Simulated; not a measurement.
PbO₂ (rutile, P4_2/mnm), PBE (plane waves, PAW), all energies at zero smearing, with the estimated change up to a 700 eV cutoff added, with one set of potentials and settings (totals compare only within such a set). Cell of 6 atoms (2 Pb, 4 O): -26077.486 eV.

| element | reference phase | E (eV/atom) |
|---|---|---|
| Pb | Fm-3m, 1 atoms in the cell | -11906.4191 |
| O | C2/m, 4 atoms in the cell, spin-polarised | -565.0000 |

Formation energy per atom, worked out: (-26077.486 − 2×(-11906.4191) − 4×(-565.0000))/6 = -0.775 eV/atom (-75 kJ per mol of atoms), at 0 K, without zero-point energy or fitted corrections.

Measured, for comparison: ΔH_f (eV/atom) -0.95 [room temperature; 298 K; as given in arXiv:1811.08952] against -0.77. The calculation is for a static lattice.

The PBE relaxation kept the symmetry of its start. The references are the lowest solids computed at this level, not always the standard phases (solids in place of the gases). Spin–orbit coupling is left out wherever it is not named.

Potentials: the later of the program's two PAW sets.
